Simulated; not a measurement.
**CHNSi+ (doublet): correlated methods under varied settings**

What do other methods and options give for CHNSi+ (doublet) at this geometry, and how long do they take?

Computed with an electronic-structure code, Gaussian basis. Level: the settings change from run to run.

29 further runs of the same task are left out: 12 that didn't finish, 17 set aside as unsound or not needed.

**1. The geometry**

The geometry is a PBE0/def2-TZVP stationary point (not a proven minimum) of the parent state, kept for this charge and spin.

4 atoms, charge 1, spin multiplicity 2.

Atoms are counted from 1 here; the program's logs count them from 0.

Bond lengths: C1–N2 1.210 Å, C1–H4 1.080 Å, N2–Si3 1.677 Å. Angles: N2–C1–H4 141.6°, C1–N2–Si3 175.8°.

**2. MRCISD+Q(1,5)/6-31G**

Input file in.yaml:

```yaml
crystal:
  periodic: [false, false, false]
  atoms:
    - {symbol: C, position_ang: [0.000003, -0.203741, 0.797438]}
    - {symbol: N, position_ang: [-0.000006, -0.103756, -0.408858]}
    - {symbol: Si, position_ang: [0.000001, -0.087034, -2.085648]}
    - {symbol: H, position_ang: [0.000003, 0.394532, 1.697068]}
basis:
  gaussian: {orbitals: 6-31G}
total_charge: 1
magnetization: {spin_polarized: false, initial_magnetization: 1}
correlation: {method: fic_mrcisd_q, electrons: outside_noble_gas, active_space: {window: {electrons: 1, orbitals: 5}, states: [{multiplicity: 2, weights: [1, 0.5, 0.5]}]}}
```

Command:

```bash
dft run in.yaml --threads 1 --pin off --events-out ev --progress --plain --max-ram 2393MiB
```

Log, cut to the lines that bear on the results:

```text
Functional definition: HF
  name "HF"
  cite "Fock, Z. Phys. 61, 126 (1930) doi:10.1007/BF01340294"
  parent pbe
[...]
720 factors; integrals over basis functions are off by at most 6.3e-8 eV
[...]
mean field -10378.74007735 eV, -381.4116628798 hartree, gradient 2.1e-6 eV, S^2 0.750000; 6 other end points of the search recorded, 0 dependent functions left out
reference -10378.74007735 eV, -381.4116628798 hartree; 14, 13 occupied and 19, 20 virtual orbitals, 720 factors
state -10378.52989750 eV, -381.4039389129 hartree
state -10377.85781115 eV, -381.3792401951 hartree
state -10374.97434093 eV, -381.2732746189 hartree
contracted CI cycle   1: correlation 0.00000000 eV, 0.0000000000 hartree, residual 2.07e1 eV
contracted CI cycle   2: correlation -5.79727488 eV, -0.2130459223 hartree, residual 4.12e0 eV
contracted CI cycle   3: correlation -6.15327319 eV, -0.2261286190 hartree, residual 1.33e0 eV
contracted CI cycle   4: correlation -6.18970052 eV, -0.2274672984 hartree, residual 4.81e-1 eV
contracted CI cycle   5: correlation -6.19513392 eV, -0.2276669723 hartree, residual 1.73e-1 eV
contracted CI cycle   6: correlation -6.19581647 eV, -0.2276920558 hartree, residual 5.46e-2 eV
contracted CI cycle   7: correlation -6.19588634 eV, -0.2276946234 hartree, residual 1.73e-2 eV
contracted CI cycle   8: correlation -6.19589337 eV, -0.2276948815 hartree, residual 5.80e-3 eV
contracted CI cycle   9: correlation -6.19589416 eV, -0.2276949106 hartree, residual 1.77e-3 eV
[...]
contracted CI cycle   8: correlation -6.38726581 eV, -0.2347276890 hartree, residual 6.67e-3 eV
contracted CI cycle   9: correlation -6.38726689 eV, -0.2347277287 hartree, residual 2.03e-3 eV
contracted CI cycle  10: correlation -6.38726698 eV, -0.2347277322 hartree, residual 5.94e-4 eV
state -10377.85781115 eV, -381.3792401951 hartree; corrected -10385.08962832 eV, -381.6450045742 hartree
contracted CI cycle   1: correlation 0.00000000 eV, 0.0000000000 hartree, residual 2.08e1 eV
contracted CI cycle   2: correlation -6.10890557 eV, -0.2244981391 hartree, residual 4.30e0 eV
contracted CI cycle   3: correlation -6.51589216 eV, -0.2394546204 hartree, residual 1.35e0 eV
contracted CI cycle   4: correlation -6.55941914 eV, -0.2410542071 hartree, residual 4.98e-1 eV
contracted CI cycle   5: correlation -6.56591098 eV, -0.2412927779 hartree, residual 1.92e-1 eV
contracted CI cycle   6: correlation -6.56682229 eV, -0.2413262681 hartree, residual 6.55e-2 eV
contracted CI cycle   7: correlation -6.56692546 eV, -0.2413300593 hartree, residual 2.14e-2 eV
contracted CI cycle   8: correlation -6.56693632 eV, -0.2413304585 hartree, residual 7.14e-3 eV
contracted CI cycle   9: correlation -6.56693762 eV, -0.2413305064 hartree, residual 2.57e-3 eV
contracted CI cycle  10: correlation -6.56693778 eV, -0.2413305124 hartree, residual 8.67e-4 eV
contracted CI cycle  11: correlation -6.56693780 eV, -0.2413305130 hartree, residual 2.92e-4 eV
state -10374.97434093 eV, -381.2732746189 hartree; corrected -10382.55923100 eV, -381.5520141877 hartree
WARN: 2 active orbitals are nearly empty or full. The corrections depend on them more than the energy does, and are more stable in an active space without them
Total energy: -10384.66222304 eV, -381.6292977199 hartree
```

It took 7.5 s on 1 thread of Intel Xeon at 2.50GHz, shared host.

From the report: 5 determinants; active occupations (of the averaged states) 0.50, 0.25, 0.25, 0.00, 0.00. 

**3. MP2 on ROHF/6-31G***

Input file in.yaml:

```yaml
crystal:
  periodic: [false, false, false]
  atoms:
    - {symbol: C, position_ang: [0.000003, -0.203741, 0.797438]}
    - {symbol: N, position_ang: [-0.000006, -0.103756, -0.408858]}
    - {symbol: Si, position_ang: [0.000001, -0.087034, -2.085648]}
    - {symbol: H, position_ang: [0.000003, 0.394532, 1.697068]}
basis:
  gaussian: {orbitals: "6-31G*"}
total_charge: 1
magnetization: {spin_polarized: false, initial_magnetization: 1}
correlation: {method: mp2, electrons: all}
```

The command is unchanged.

Log:

```text
Functional definition: HF
  name "HF"
  cite "Fock, Z. Phys. 61, 126 (1930) doi:10.1007/BF01340294"
  parent pbe
  exchange = exact_x
  correlation = 0
479 factors; integrals over basis functions are off by at most 1.0e-3 eV
mean field evaluation 1: about -10374.5920 eV, gradient 4.9e1 eV
mean field evaluation 2: about -10374.6466 eV, gradient 4.9e1 eV
mean field evaluation 4: about -10380.2456 eV, gradient 2.9e0 eV
mean field evaluation 8: about -10380.3450 eV, gradient 9.4e-1 eV
mean field evaluation 16: about -10380.3808 eV, gradient 1.5e-6 eV
mean field evaluation 32: about -10379.5734 eV, gradient 5.8e-1 eV
mean field evaluation 64: about -10380.3685 eV, gradient 9.2e-1 eV
mean field -10380.38079275 eV, -381.4719580588 hartree, gradient 2.9e-6 eV, S^2 0.750000; 6 other end points of the search recorded, 0 dependent functions left out
mean field evaluation 96: about -10380.6094 eV, gradient 5.7e-1 eV
reference -10380.38079275 eV, -381.4719580588 hartree; 14, 13 occupied and 37, 38 virtual orbitals, 479 factors
second order -9.29921966 eV of doubles, -0.09304247 eV of singles
Total energy: -10389.77305487 eV, -381.8171173255 hartree
```

It took 6.5 s on 1 thread of Intel Xeon at 2.50GHz, shared host.

**4. BCCD(T) on ROHF/def2-SVP**

Edit in.yaml of step 3 so:

```diff
@@ -8,5 +8,6 @@
 basis:
-  gaussian: {orbitals: "6-31G*"}
+  gaussian: {orbitals: def2-SVP}
 total_charge: 1
 magnetization: {spin_polarized: false, initial_magnetization: 1}
-correlation: {method: mp2, electrons: all}
+correlation: {method: bccd_t, electrons: outside_noble_gas}
+scf: {omitted_lower_state_checks: [cluster_reference]}
```

The command is unchanged.

Log, cut to the lines that bear on the results:

```text
Functional definition: HF
  name "HF"
  cite "Fock, Z. Phys. 61, 126 (1930) doi:10.1007/BF01340294"
  parent pbe
[...]
505 factors; integrals over basis functions are off by at most 1.2e-3 eV
[...]
mean field -10376.30145852 eV, -381.3220452907 hartree, gradient 2.3e-6 eV, S^2 0.750000; 5 other end points of the search recorded, 0 dependent functions left out
7 core orbitals not correlated: weight in the atoms' cores, before any rotation towards them, 1.000 or more for the frozen orbitals, at most 0.000 for the correlated occupied ones
reference -10376.30145852 eV, -381.3220452907 hartree; 7, 6 occupied and 37, 38 virtual orbitals, 505 factors
second order -8.77190538 eV of doubles, -0.09225418 eV of singles
cycle   1  -9.13629434 eV  change   -2.7e-1 eV  update   1.2e-1
[...]
cycle  15  -9.69798316 eV  change    5.5e-6 eV  update   4.9e-6
perturbative correction -0.46066104 eV, -0.0169289808 hartree
Total energy: -10386.46010271 eV, -381.6953685792 hartree
Checks for a lower state left out: cluster_reference
```

Wall time 8 s (1 thread of Intel Xeon at 2.50GHz, shared host).

From the report: correlation -10.1586 eV; largest double amplitude 0.09.

**5. CISD/cc-pVDZ**

Edit in.yaml of step 4 so:

```diff
@@ -8,6 +8,6 @@
 basis:
-  gaussian: {orbitals: def2-SVP}
+  gaussian: {orbitals: cc-pVDZ, fitting: {mean_field: def2-universal-jkfit}}
 total_charge: 1
 magnetization: {spin_polarized: false, initial_magnetization: 1}
-correlation: {method: bccd_t, electrons: outside_noble_gas}
-scf: {omitted_lower_state_checks: [cluster_reference]}
+correlation: {active_space: {ras: {orbitals: [6, 1, 37], electrons: 13, max_holes: 2, max_particles: 2}, fixed_orbitals: true}}
+output: {forces: true}
```

Same command.

Log, cut to the lines that bear on the results:

```text
Functional definition: HF
  name "HF"
  cite "Fock, Z. Phys. 61, 126 (1930) doi:10.1007/BF01340294"
  parent pbe
[...]
298 factors; integrals over basis functions are off by at most 2.3e-1 eV
[...]
mean field -10380.91216548 eV, -381.4914856464 hartree, gradient 2.9e-6 eV, S^2 0.750000; 6 other end points of the search recorded, 0 dependent functions left out
reference -10380.91216548 eV, -381.4914856464 hartree; 14, 13 occupied and 37, 38 virtual orbitals, 298 factors
state -10389.56063946 eV, -381.8093112030 hartree
[...]
Total energy: -10389.56063946 eV, -381.8093112030 hartree
Atom 0 at     0.000003    -0.203741     0.797438 Å, force    -0.000005    -0.354040    -0.531290 eV/Å
Atom 1 at    -0.000006    -0.103756    -0.408858 Å, force     0.000010     0.078035     0.736698 eV/Å
Atom 2 at     0.000001    -0.087034    -2.085648 Å, force    -0.000003    -0.035873    -0.704159 eV/Å
Atom 3 at     0.000003     0.394532     1.697068 Å, force    -0.000002     0.311879     0.498751 eV/Å
Dipole moment:     0.000002     0.132933     0.077629 e Å
```

It took 31 s on 1 thread of Intel Xeon at 2.50GHz, shared host; peak memory 0.26 GiB.

From the report: 128,582 determinants.

**6. CCSD/cc-pVDZ**

Input file in.yaml:

```yaml
crystal:
  periodic: [false, false, false]
  atoms:
    - {symbol: C, position_ang: [0.000003, -0.203741, 0.797438]}
    - {symbol: N, position_ang: [-0.000006, -0.103756, -0.408858]}
    - {symbol: Si, position_ang: [0.000001, -0.087034, -2.085648]}
    - {symbol: H, position_ang: [0.000003, 0.394532, 1.697068]}
basis:
  gaussian: {orbitals: cc-pVDZ}
total_charge: 1
magnetization: {spin_polarized: true, initial_magnetization: 1}
hamiltonian: {xc: {name: r2SCAN}, pseudopotentials: {relativity: none}}
correlation: {method: ccsd, electrons: outside_noble_gas}
scf: {lower_state_search: off}
output: {forces: true}
```

The command is unchanged.

Log, cut to the lines that bear on the results:

```text
Functional definition: r2SCAN
  name "r2SCAN"
  cite "Furness, Kaplan, Ning, Perdew & Sun, J. Phys. Chem. Lett. 11, 8208 (2020) doi:10.1021/acs.jpclett.0c02405"
  cite "Furness, Kaplan, Ning, Perdew & Sun, J. Phys. Chem. Lett. 11, 9248 (2020) doi:10.1021/acs.jpclett.0c03077"
  parent r2scan
[...]
498 factors; integrals over basis functions are off by at most 1.2e-3 eV
[...]
mean field -10408.14276142 eV, -382.4921915897 hartree, gradient 3.9e-6 eV, S^2 0.772070; 0 other end points of the search recorded, 0 dependent functions left out
7 core orbitals not correlated: weight in the atoms' cores, before any rotation towards them, 1.000 or more for the frozen orbitals, at most 0.000 for the correlated occupied ones
reference -10380.65330409 eV, -381.4819726656 hartree; 7, 6 occupied and 37, 38 virtual orbitals, 498 factors
second order -9.42236586 eV of doubles, -0.30652506 eV of singles
cycle   1  -9.43309150 eV  change    2.9e-1 eV  update   1.0e-1
[...]
cycle  17  -9.95416339 eV  change    2.5e-7 eV  update   1.5e-7
[...]
Total energy: -10390.60746748 eV, -381.8477814232 hartree
Atom 0 at     0.000003    -0.203741     0.797438 Å, force    -0.000009    -0.148773    -0.771212 eV/Å
Atom 1 at    -0.000006    -0.103756    -0.408858 Å, force     0.000007    -0.091596     1.915515 eV/Å
Atom 2 at     0.000001    -0.087034    -2.085648 Å, force     0.000002    -0.019245    -1.853572 eV/Å
Atom 3 at     0.000003     0.394532     1.697068 Å, force    -0.000000     0.259614     0.709269 eV/Å
Dipole moment:     0.000002     0.118018     0.200756 e Å
Checks for a lower state left out: starts, cluster_reference, orbital_swaps, neighbouring_geometries, increment
```

Wall time 20 s (1 thread of Intel Xeon at 2.50GHz, shared host).

From the report: ⟨S²⟩ of the determinant 0.772 (pure doublet: 0.75); correlation -9.9542 eV; T1 0.013; largest double amplitude 0.09. The orbitals are Kohn-Sham ones, so correlation energy and T1 don't compare with those on Hartree-Fock orbitals.

(Part 1 of 2 ends here.)
